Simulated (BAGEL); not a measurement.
**C2H8Si (dimethylsilane): HF/6-31G(d) (density fitting with qzvpp-jkfit, spherical functions)**

Aim: the vertical ionisation energy of C2H8Si (dimethylsilane) at HF/6-31G* (density fitting with qzvpp-jkfit, spherical functions), from 2 runs. 

The results are computed with BAGEL 1.2.2.

3 further runs of the same task are left out: 3 set aside as unsound or not needed. Runs told in other sessions of the task aren't counted.

**The experiment to reproduce.**

From NIST CCCBDB, for the gas: dipole moment 0.75 D.

How close the calculation comes is told below.

**1. Starting point**

The species is C2H8Si (11 atoms), meant as a singlet with charge 0. As SMILES, `C[SiH2]C`. The shape is that of a PBE0-D4/def2-TZVP optimisation.

Bond lengths: C1–Si2 1.872 Å, Si2–C3 1.872 Å, C1–H4 1.092 Å, C1–H5 1.093 Å, C1–H6 1.093 Å, Si2–H7 1.491 Å, Si2–H8 1.491 Å, C3–H9 1.093 Å, C3–H10 1.092 Å, C3–H11 1.093 Å. Some angles: C1–Si2–C3 111.5°, C1–Si2–H7 109.5°, C1–Si2–H8 109.5°, C3–Si2–H7 109.5°, C3–Si2–H8 109.5°, Si2–C1–H4 111.0°, Si2–C1–H5 110.9°, Si2–C1–H6 110.9°, Si2–C3–H9 110.9°, Si2–C3–H10 111.0°.

**2. A single-point energy at HF/6-31G(d) (density fitting with qzvpp-jkfit, spherical functions)**

The input, job.json:

```json
{ "bagel" : [

{
  "title" : "molecule",
  "basis" : "6-31gs.json",
  "df_basis" : "qzvpp-jkfit",
  "angstrom" : "true",
  "geometry" : [
    { "atom" : "C", "xyz" : [   -1.050200,    0.967200,   -0.661200 ] },
    { "atom" : "Si", "xyz" : [   -0.309200,   -0.653200,   -0.087600 ] },
    { "atom" : "C", "xyz" : [    1.346600,   -0.392300,    0.745700 ] },
    { "atom" : "H", "xyz" : [   -2.015800,    0.806900,   -1.146100 ] },
    { "atom" : "H", "xyz" : [   -0.391700,    1.464600,   -1.377800 ] },
    { "atom" : "H", "xyz" : [   -1.204900,    1.644900,    0.182100 ] },
    { "atom" : "H", "xyz" : [   -0.139900,   -1.564200,   -1.256100 ] },
    { "atom" : "H", "xyz" : [   -1.245100,   -1.319300,    0.863300 ] },
    { "atom" : "H", "xyz" : [    2.058200,    0.075200,    0.060400 ] },
    { "atom" : "H", "xyz" : [    1.772600,   -1.342000,    1.077400 ] },
    { "atom" : "H", "xyz" : [    1.244800,    0.255200,    1.620300 ] }
  ]
},
{
  "title" : "hf"
},
{
  "title" : "print",
  "file" : "orbitals.molden",
  "orbitals" : "true"
}

]}
```

The basis set 6-31G* is read from a file made from the Basis Set Exchange's data (not shown).

On the command line:

```
$ BAGEL_NUM_THREADS=1 BAGEL job.json > job.out
```

Log:

```text
* using 1 threads per process

  ===============================================================
  ===============================================================

  *** Geometry ***

  { "atom" : "C", "xyz" : [     -1.984590,      1.827743,     -1.249487 ] },
  { "atom" : "Si", "xyz" : [     -0.584303,     -1.234369,     -0.165540 ] },
  { "atom" : "C", "xyz" : [      2.544705,     -0.741340,      1.409169 ] },
  { "atom" : "H", "xyz" : [     -3.809310,      1.524820,     -2.165815 ] },
  { "atom" : "H", "xyz" : [     -0.740206,      2.767693,     -2.603665 ] },
  { "atom" : "H", "xyz" : [     -2.276931,      3.108411,      0.344119 ] },
  { "atom" : "H", "xyz" : [     -0.264373,     -2.955910,     -2.373685 ] },
  { "atom" : "H", "xyz" : [     -2.352898,     -2.493116,      1.631401 ] },
  { "atom" : "H", "xyz" : [      3.889434,      0.142107,      0.114139 ] },
  { "atom" : "H", "xyz" : [      3.349729,     -2.536012,      2.035991 ] },
  { "atom" : "H", "xyz" : [      2.352331,      0.482258,      3.061923 ] },

  Number of auxiliary basis functions:      422

  Since a DF basis is specified, we compute 2- and 3-index integrals:
    o Being stored without compression. Storage requirement is 0.013 GB

  Number of basis functions:       62
  Number of electrons      :       34

    * METHOD: MOLECULE                             0.17

  *** RHF ***

  === Nuclear Repulsion ===
   114.1585042208

      * DIIS with orbital gradients will be used.

  === RHF iteration (6-31gs.json) ===
      0       -369.22067285          0.01659491           0.04
      1       -369.30464048          0.00587092           0.04
      2       -369.31648500          0.00157883           0.04
      3       -369.31744898          0.00011292           0.04
      4       -369.31745767          0.00003197           0.04
      5       -369.31745820          0.00000477           0.04
      6       -369.31745822          0.00000115           0.04
      7       -369.31745822          0.00000012           0.04
      8       -369.31745822          0.00000004           0.04
      9       -369.31745822          0.00000001           0.04
     10       -369.31745822          0.00000000           0.04
    * SCF iteration converged.

    * Permanent dipole moment:
           (   -0.124630,    -0.256821,    -0.035365) a.u.

    * METHOD: HF                                   0.50

    * METHOD: PRINT                                0.01

  ===============================================================
```

It took 0.8 s on 1 thread of Arm Neoverse V1, shared host.

**3. The doublet cation, same level**

The input, hf.json:

```json
{ "bagel": [

{
  "title": "molecule",
  "basis": "6-31gs.json",
  "df_basis": "qzvpp-jkfit",
  "angstrom": true,
  "geometry": [
    { "atom": "C", "xyz": [   -1.050200,    0.967200,   -0.661200 ] },
    { "atom": "Si", "xyz": [   -0.309200,   -0.653200,   -0.087600 ] },
    { "atom": "C", "xyz": [    1.346600,   -0.392300,    0.745700 ] },
    { "atom": "H", "xyz": [   -2.015800,    0.806900,   -1.146100 ] },
    { "atom": "H", "xyz": [   -0.391700,    1.464600,   -1.377800 ] },
    { "atom": "H", "xyz": [   -1.204900,    1.644900,    0.182100 ] },
    { "atom": "H", "xyz": [   -0.139900,   -1.564200,   -1.256100 ] },
    { "atom": "H", "xyz": [   -1.245100,   -1.319300,    0.863300 ] },
    { "atom": "H", "xyz": [    2.058200,    0.075200,    0.060400 ] },
    { "atom": "H", "xyz": [    1.772600,   -1.342000,    1.077400 ] },
    { "atom": "H", "xyz": [    1.244800,    0.255200,    1.620300 ] }
  ]
},
{ "title": "uhf", "charge": 1, "nopen": 1 },
{ "title": "print", "file": "orbitals.molden", "orbitals": true }

]}
```

The basis set 6-31G* is read from a file made from the Basis Set Exchange's data (not shown).

On the command line:

```
$ BAGEL_NUM_THREADS=1 BAGEL hf.json > hf.out
```

Log:

```text
* using 1 threads per process

  ===============================================================
  ===============================================================

  *** Geometry ***

  { "atom" : "C", "xyz" : [     -1.984590,      1.827743,     -1.249487 ] },
  { "atom" : "Si", "xyz" : [     -0.584303,     -1.234369,     -0.165540 ] },
  { "atom" : "C", "xyz" : [      2.544705,     -0.741340,      1.409169 ] },
  { "atom" : "H", "xyz" : [     -3.809310,      1.524820,     -2.165815 ] },
  { "atom" : "H", "xyz" : [     -0.740206,      2.767693,     -2.603665 ] },
  { "atom" : "H", "xyz" : [     -2.276931,      3.108411,      0.344119 ] },
  { "atom" : "H", "xyz" : [     -0.264373,     -2.955910,     -2.373685 ] },
  { "atom" : "H", "xyz" : [     -2.352898,     -2.493116,      1.631401 ] },
  { "atom" : "H", "xyz" : [      3.889434,      0.142107,      0.114139 ] },
  { "atom" : "H", "xyz" : [      3.349729,     -2.536012,      2.035991 ] },
  { "atom" : "H", "xyz" : [      2.352331,      0.482258,      3.061923 ] },

  Number of auxiliary basis functions:      422

  Since a DF basis is specified, we compute 2- and 3-index integrals:
    o Being stored without compression. Storage requirement is 0.013 GB

  Number of basis functions:       62
  Number of electrons      :       34

    * METHOD: MOLECULE                             0.17

  *** Open-shell HF ***

  === Nuclear Repulsion ===
   114.1585042208

      * DIIS with orbital gradients will be used.

  === UHF iteration (6-31gs.json) ===
      0       -368.77124098          0.03371633           0.07
      1       -368.88171187          0.01341720           0.07
      2       -368.89953319          0.00607953           0.07
      3       -368.90398695          0.00173090           0.07
      4       -368.90570952          0.00073034           0.07
      5       -368.90612642          0.00025766           0.07
      6       -368.90617812          0.00002718           0.07
      7       -368.90617958          0.00000896           0.07
      8       -368.90617995          0.00000227           0.07
      9       -368.90617999          0.00000139           0.07
     10       -368.90618001          0.00000110           0.06
     11       -368.90618001          0.00000112           0.06
     12       -368.90618001          0.00000109           0.07
     13       -368.90618001          0.00000085           0.07
     14       -368.90618001          0.00000031           0.07
     15       -368.90618001          0.00000014           0.07
     16       -368.90618001          0.00000009           0.07
     17       -368.90618001          0.00000005           0.07
     18       -368.90618001          0.00000004           0.07
     19       -368.90618001          0.00000003           0.07
     20       -368.90618001          0.00000002           0.07
     21       -368.90618001          0.00000001           0.07
    * SCF iteration converged.

    * S^2 (UHF) is 0.7987

    * Permanent dipole moment:
           (    0.443353,     0.911493,     0.125744) a.u.

    * METHOD: UHF                                  1.62

    * METHOD: PRINT                                0.01

  ===============================================================
```

It took 1.9 s on 1 thread of Arm Neoverse V1, shared host.

**4. What came out**

At HF/6-31G* (density fitting with qzvpp-jkfit, spherical functions):

```
                                          quantity          value
                      singlet C2H8Si: total energy  -369.31746 Eh
                     singlet C2H8Si: dipole moment         0.73 D
                       singlet C2H8Si: HOMO energy      -11.95 eV
                       singlet C2H8Si: LUMO energy        4.82 eV
                     singlet C2H8Si: HOMO–LUMO gap       16.77 eV
                      doublet cation: total energy  -368.90618 Eh
                              doublet cation: ⟨S²⟩          0.799
vertical ionisation energy (to the doublet cation)      11.191 eV
```

In words: Removing an electron at fixed nuclei costs 11.19 eV (1080 kJ/mol). −ε(HOMO) before ionisation, 11.95 eV, is 0.76 eV above this ionisation energy. At HF/6-31G*: Experiment gives 0.75 D for the dipole moment (NIST CCCBDB), so the computed value is 0.02 D (2.5 %) too low.
